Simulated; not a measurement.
ZrB2 in space group P6/mmm (No. 191; Zr on 1a, B on 2d), PBE in a plane-wave PAW code, all energies at zero smearing, with the estimated change up to a 700 eV cutoff added, with one set of potentials and settings (totals compare only within such a set). Cell of 3 atoms (1 Zr, 2 B): -4498.725 eV.

```csv
element,reference phase,E (eV/atom)
Zr,"P6_3/mmc, 2 atoms in the cell",-4183.8362
B,"R-3m, 12 atoms in the cell",-155.9161
```

Formation energy per atom, worked out: (-4498.725 − 1×(-4183.8362) − 2×(-155.9161))/3 = -1.019 eV/atom (-98 kJ per mol of atoms), at 0 K, without zero-point energy or fitted corrections.

Measured, for comparison: ΔH_f (eV/atom) -1.11 [room temperature; 298 K; as given in Amanda Wang, Ryan Kingsbury, Matthew McDermott et al., Scientific Reports (2021), doi:10.1038/s41598-021-94550-5] against -1.02. The calculation is for a static lattice.

Symmetry was held in the PBE relaxation. No spin polarisation was allowed. The references are the lowest solids computed at this level, not always the standard phases.

Potentials: the later of the program's two PAW sets.
